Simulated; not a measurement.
**C₃H₅F₂ radical: a short trajectory**

What does C₃H₅F₂ radical do in its first 30 fs with a Langevin thermostat, with the temperature set to 700 K?

Program: an electronic-structure code, Gaussian basis. Level of theory: r2SCAN/6-31G* with D3(BJ) dispersion. These are calculated values, not measurements.

## Step 1: The relaxed structure

The geometry comes from an earlier relaxation with PBE0-D4 in a triple-zeta def2 set; it is a stationary point, not always the lowest conformer.

SMILES `[CH2]C(F)CF`, 10 atoms, charge 0, spin multiplicity 2.

Atoms are counted from 1 here; the program's logs count them from 0.

Bond lengths: C1–C2 1.472 Å, C1–H6 1.081 Å, C1–H7 1.081 Å, C2–F3 1.389 Å, C2–C4 1.521 Å, C2–H8 1.102 Å, C4–F5 1.378 Å, C4–H9 1.093 Å, C4–H10 1.093 Å. Angles: C2–C1–H6 119.7°, C2–C1–H7 119.6°, H6–C1–H7 120.0°, C1–C2–F3 110.5°, C1–C2–C4 113.6°, C1–C2–H8 111.0°, F3–C2–C4 106.7°, F3–C2–H8 106.6°, C4–C2–H8 108.2°, C2–C4–F5 108.9°, C2–C4–H9 110.0°, C2–C4–H10 110.4°, F5–C4–H9 108.8°, F5–C4–H10 108.8°, H9–C4–H10 109.9°.

Coordinates:

```
C    -0.37161   -0.22783    1.33030
C     0.26188   -0.51979    0.03426
F     1.62637   -0.72369    0.19472
C     0.10490    0.59776   -0.98495
F    -1.23519    0.76939   -1.25813
H    -1.31199    0.30525    1.35979
H     0.02554   -0.67544    2.23100
H    -0.14470   -1.44577   -0.40400
H     0.62198    0.33451   -1.91088
H     0.50592    1.53450   -0.58912
```

## Step 2: Dynamics

in.yaml

```yaml
crystal:
  periodic: [false, false, false]
  atoms:
    - {symbol: C, position_ang: [-0.371606, -0.227828, 1.330302]}
    - {symbol: C, position_ang: [0.261876, -0.519790, 0.034258]}
    - {symbol: F, position_ang: [1.626371, -0.723686, 0.194721]}
    - {symbol: C, position_ang: [0.104901, 0.597762, -0.984948]}
    - {symbol: F, position_ang: [-1.235189, 0.769394, -1.258133]}
    - {symbol: H, position_ang: [-1.311993, 0.305251, 1.359786]}
    - {symbol: H, position_ang: [0.025540, -0.675443, 2.231003]}
    - {symbol: H, position_ang: [-0.144702, -1.445773, -0.403998]}
    - {symbol: H, position_ang: [0.621983, 0.334511, -1.910876]}
    - {symbol: H, position_ang: [0.505920, 1.534501, -0.589115]}
basis:
  gaussian: {orbitals: "6-31G*"}
magnetization: {spin_polarized: false, initial_magnetization: 1}
hamiltonian: {xc: {name: r2SCAN}, dispersion: d3bj}
md: {timestep: 1 fs, n_steps: 30, ensemble: nvt_langevin, temperature: 700, initial_velocities: maxwell_boltzmann, friction: 0.01, seed: 883}
```

On the command line:

```sh
$ dft run in.yaml --threads 4 --pin off --events-out ev --progress --plain --max-ram 10444MiB
```

Log:

```text
Warning: the engine holds no damping parameters fitted to this dispersion correction and functional, so the run takes those fitted to r2scan beside the three-body term, which d3bj leaves out (hamiltonian.dispersion, under Limitations)
Functional definition: r2SCAN
  name "r2SCAN"
  cite "Furness, Kaplan, Ning, Perdew & Sun, J. Phys. Chem. Lett. 11, 8208 (2020) doi:10.1021/acs.jpclett.0c02405"
  cite "Furness, Kaplan, Ning, Perdew & Sun, J. Phys. Chem. Lett. 11, 9248 (2020) doi:10.1021/acs.jpclett.0c03077"
  parent r2scan
  parameter k0 = 0.174
  parameter k1 = 0.065
  parameter a1 = 4.9479
  exchange = r2scan_x(k0 = k0, k1 = k1, a1 = a1)
  correlation = r2scan_c
973 factors; their error is unknown
mean field evaluation 1: about -8616.5357 eV, gradient 3.7e1 eV
mean field evaluation 2: about -8616.4310 eV, gradient 3.7e1 eV
mean field evaluation 4: about -8619.6999 eV, gradient 1.1e0 eV
mean field evaluation 8: about -8619.6252 eV, gradient 3.7e-2 eV
mean field evaluation 16: about -8619.6252 eV, gradient 6.8e-5 eV
mean field -8619.62517576 eV, -316.7653826173 hartree, gradient 6.8e-5 eV, S^2 0.750000; 0 other end points of the search recorded, 0 dependent functions left out
the calculation of the forces begins
reference -8619.62518172 eV, -316.7653828364 hartree; 21, 20 occupied and 64, 65 virtual orbitals, 973 factors
md step     0: t =     0.00 fs  T =   630.0 K  F+E_penalty+E_count = -8619.66779603 eV  E_kin = 0.814338 eV  (35 SCF iters)
these checks for a lower state are left out or cut short: starts, cluster_reference, orbital_swaps, neighbouring_geometries, increment
973 factors; their error is unknown
mean field -8619.59125271 eV, -316.7641359682 hartree, gradient 9.7e-6 eV, S^2 0.750000; 0 other end points of the search recorded, 0 dependent functions left out
the calculation of the forces begins
reference -8619.59125867 eV, -316.7641361873 hartree; 21, 20 occupied and 64, 65 virtual orbitals, 973 factors
md step     1: t =     1.00 fs  T =   621.3 K  F+E_penalty+E_count = -8619.63387648 eV  E_kin = 0.803086 eV  (34 SCF iters)
these checks for a lower state are left out or cut short: starts, cluster_reference, orbital_swaps, neighbouring_geometries, increment
973 factors; their error is unknown
mean field evaluation 32: about -8619.4996 eV, gradient 3.4e-3 eV
mean field -8619.49958389 eV, -316.7607672014 hartree, gradient 9.6e-6 eV, S^2 0.750000; 0 other end points of the search recorded, 0 dependent functions left out
the calculation of the forces begins
reference -8619.49958986 eV, -316.7607674207 hartree; 21, 20 occupied and 64, 65 virtual orbitals, 973 factors
md step     2: t =     2.00 fs  T =   565.8 K  F+E_penalty+E_count = -8619.54220828 eV  E_kin = 0.731299 eV  (34 SCF iters)
[... from here on, the SCF cycles and remarks between the steps are left out ...]
md step     3: t =     3.00 fs  T =   524.1 K  F+E_penalty+E_count = -8619.43422688 eV  E_kin = 0.677490 eV  (34 SCF iters)
md step     4: t =     4.00 fs  T =   438.1 K  F+E_penalty+E_count = -8619.34247850 eV  E_kin = 0.566293 eV  (34 SCF iters)
md step     5: t =     5.00 fs  T =   422.1 K  F+E_penalty+E_count = -8619.27434322 eV  E_kin = 0.545610 eV  (35 SCF iters)
md step     6: t =     6.00 fs  T =   396.9 K  F+E_penalty+E_count = -8619.20540404 eV  E_kin = 0.513072 eV  (35 SCF iters)
md step     7: t =     7.00 fs  T =   378.8 K  F+E_penalty+E_count = -8619.15254060 eV  E_kin = 0.489612 eV  (35 SCF iters)
md step     8: t =     8.00 fs  T =   381.1 K  F+E_penalty+E_count = -8619.13847016 eV  E_kin = 0.492651 eV  (33 SCF iters)
md step     9: t =     9.00 fs  T =   370.6 K  F+E_penalty+E_count = -8619.16985381 eV  E_kin = 0.479021 eV  (34 SCF iters)
md step    10: t =    10.00 fs  T =   411.7 K  F+E_penalty+E_count = -8619.24402705 eV  E_kin = 0.532217 eV  (34 SCF iters)
md step    11: t =    11.00 fs  T =   494.1 K  F+E_penalty+E_count = -8619.31234123 eV  E_kin = 0.638709 eV  (34 SCF iters)
md step    12: t =    12.00 fs  T =   491.5 K  F+E_penalty+E_count = -8619.32503601 eV  E_kin = 0.635288 eV  (33 SCF iters)
md step    13: t =    13.00 fs  T =   447.7 K  F+E_penalty+E_count = -8619.28466036 eV  E_kin = 0.578737 eV  (34 SCF iters)
md step    14: t =    14.00 fs  T =   411.5 K  F+E_penalty+E_count = -8619.25176119 eV  E_kin = 0.531944 eV  (34 SCF iters)
md step    15: t =    15.00 fs  T =   476.3 K  F+E_penalty+E_count = -8619.22984634 eV  E_kin = 0.615603 eV  (34 SCF iters)
md step    16: t =    16.00 fs  T =   478.3 K  F+E_penalty+E_count = -8619.17990744 eV  E_kin = 0.618311 eV  (34 SCF iters)
md step    17: t =    17.00 fs  T =   383.9 K  F+E_penalty+E_count = -8619.08718890 eV  E_kin = 0.496219 eV  (33 SCF iters)
md step    18: t =    18.00 fs  T =   311.3 K  F+E_penalty+E_count = -8618.98762093 eV  E_kin = 0.402327 eV  (33 SCF iters)
md step    19: t =    19.00 fs  T =   327.1 K  F+E_penalty+E_count = -8618.95524082 eV  E_kin = 0.422871 eV  (34 SCF iters)
md step    20: t =    20.00 fs  T =   347.9 K  F+E_penalty+E_count = -8618.98383483 eV  E_kin = 0.449749 eV  (57 SCF iters)
md step    21: t =    21.00 fs  T =   358.7 K  F+E_penalty+E_count = -8619.01843447 eV  E_kin = 0.463605 eV  (32 SCF iters)
md step    22: t =    22.00 fs  T =   370.3 K  F+E_penalty+E_count = -8619.03992940 eV  E_kin = 0.478614 eV  (32 SCF iters)
md step    23: t =    23.00 fs  T =   375.6 K  F+E_penalty+E_count = -8619.02809171 eV  E_kin = 0.485481 eV  (32 SCF iters)
md step    24: t =    24.00 fs  T =   376.0 K  F+E_penalty+E_count = -8618.99414202 eV  E_kin = 0.485991 eV  (33 SCF iters)
md step    25: t =    25.00 fs  T =   346.7 K  F+E_penalty+E_count = -8618.98142191 eV  E_kin = 0.448091 eV  (33 SCF iters)
md step    26: t =    26.00 fs  T =   393.5 K  F+E_penalty+E_count = -8619.00552245 eV  E_kin = 0.508668 eV  (32 SCF iters)
md step    27: t =    27.00 fs  T =   401.1 K  F+E_penalty+E_count = -8619.00634789 eV  E_kin = 0.518469 eV  (34 SCF iters)
md step    28: t =    28.00 fs  T =   387.5 K  F+E_penalty+E_count = -8618.97789177 eV  E_kin = 0.500920 eV  (33 SCF iters)
md step    29: t =    29.00 fs  T =   388.7 K  F+E_penalty+E_count = -8618.96173375 eV  E_kin = 0.502399 eV  (33 SCF iters)
these checks for a lower state are left out or cut short: starts, cluster_reference, orbital_swaps, neighbouring_geometries, increment
973 factors; their error is unknown
mean field evaluation 256: about -8618.9228 eV, gradient 4.3e-1 eV
mean field -8618.92312487 eV, -316.7395827231 hartree, gradient 1.1e-5 eV, S^2 0.750000; 0 other end points of the search recorded, 0 dependent functions left out
the calculation of the forces begins
reference -8618.92313088 eV, -316.7395829438 hartree; 21, 20 occupied and 64, 65 virtual orbitals, 973 factors
973 factors; their error is unknown
mean field evaluation 288: about -8415.6722 eV, gradient 1.9e2 eV
mean field -8618.92312487 eV, -316.7395827231 hartree, gradient 1.1e-5 eV, S^2 0.750000; 1 other end points of the search recorded, 0 dependent functions left out
the calculation of the forces begins
reference -8618.92313088 eV, -316.7395829438 hartree; 21, 20 occupied and 64, 65 virtual orbitals, 973 factors
md step    30: t =    30.00 fs  T =   395.5 K  F+E_penalty+E_count = -8618.96559272 eV  E_kin = 0.511221 eV  (55 SCF iters)
Total energy: -8618.96559873 eV, -316.7411436085 hartree
Atom 0 at    -0.405482    -0.128169     1.346924 Å, force     2.168202     0.143533     0.789417 eV/Å
Atom 1 at     0.293498    -0.523347     0.123452 Å, force    -1.485802     0.194584    -0.354565 eV/Å
Atom 2 at     1.653480    -0.800225     0.125607 Å, force    -0.110805     0.380449     0.500082 eV/Å
Atom 3 at     0.109066     0.496854    -1.059035 Å, force     0.309419    -1.246575    -0.303421 eV/Å
Atom 4 at    -1.188262     1.045652    -1.216298 Å, force     1.042558    -1.049106     0.319680 eV/Å
Atom 5 at    -1.377700     0.186844     1.218846 Å, force    -2.173811     0.934989    -0.608047 eV/Å
Atom 6 at    -0.229324    -0.533991     2.318408 Å, force     0.597475    -0.391110     0.550211 eV/Å
Atom 7 at    -0.219307    -1.479646    -0.069018 Å, force     0.143085    -0.258389    -0.866262 eV/Å
Atom 8 at     0.376815    -0.241255    -1.931765 Å, force    -0.281387     2.308868     0.754436 eV/Å
Atom 9 at     0.777089     1.372823    -0.821162 Å, force    -0.208935    -1.017242    -0.781532 eV/Å
Dipole moment:    -0.060046    -0.138644     0.068545 e Å
```

Wall time 70 s (4 threads of Arm Neoverse V2, shared host).

## Step 3: The trajectory

Every 2 steps, with energies from the start:

| time (fs) | T (K) | potential (meV) | C4–H9 (Å) |
| --- | --- | --- | --- |
| 0.0 | 630 | 0.0 | 1.093 |
| 2.0 | 566 | 125.6 | 1.063 |
| 4.0 | 438 | 325.3 | 1.084 |
| 6.0 | 397 | 462.4 | 1.129 |
| 8.0 | 381 | 529.3 | 1.139 |
| 10.0 | 412 | 423.8 | 1.100 |
| 12.0 | 491 | 342.8 | 1.056 |
| 14.0 | 412 | 416.0 | 1.068 |
| 16.0 | 478 | 487.9 | 1.134 |
| 18.0 | 311 | 680.2 | 1.184 |
| 20.0 | 348 | 684.0 | 1.166 |
| 22.0 | 370 | 627.9 | 1.106 |
| 24.0 | 376 | 673.7 | 1.048 |
| 26.0 | 394 | 662.3 | 1.067 |
| 28.0 | 388 | 689.9 | 1.139 |
| 30.0 | 395 | 702.2 | 1.174 |

Positions (Å) and forces (eV/Å) at 30.0 fs:

```xyz
10

C    -0.405   -0.128    1.347    2.168    0.144    0.789
C     0.293   -0.523    0.123   -1.486    0.195   -0.355
F     1.653   -0.800    0.126   -0.111    0.380    0.500
C     0.109    0.497   -1.059    0.309   -1.247   -0.303
F    -1.188    1.046   -1.216    1.043   -1.049    0.320
H    -1.378    0.187    1.219   -2.174    0.935   -0.608
H    -0.229   -0.534    2.318    0.597   -0.391    0.550
H    -0.219   -1.480   -0.069    0.143   -0.258   -0.866
H     0.377   -0.241   -1.932   -0.281    2.309    0.754
H     0.777    1.373   -0.821   -0.209   -1.017   -0.782
```

## Step 4: Summary of results

```
                         quantity                          value
                           length             30 steps of 1.0 fs
temperature, first and last frame                     630, 395 K
         temperature, second half  mean 382 K, from 311 to 478 K
           swing of the potential                        713 meV
                   range of C4–H9               1.046 to 1.184 Å
```

In words: From 630 K at the start the temperature swings between 311 and 630 K: with 10 atoms it has no steady value yet; energy flows between kinetic and potential parts, and any thermostat adds or takes heat. C4–H9 swings most, by 0.14 Å; no bond breaks. A run of 30 fs gives no averages.
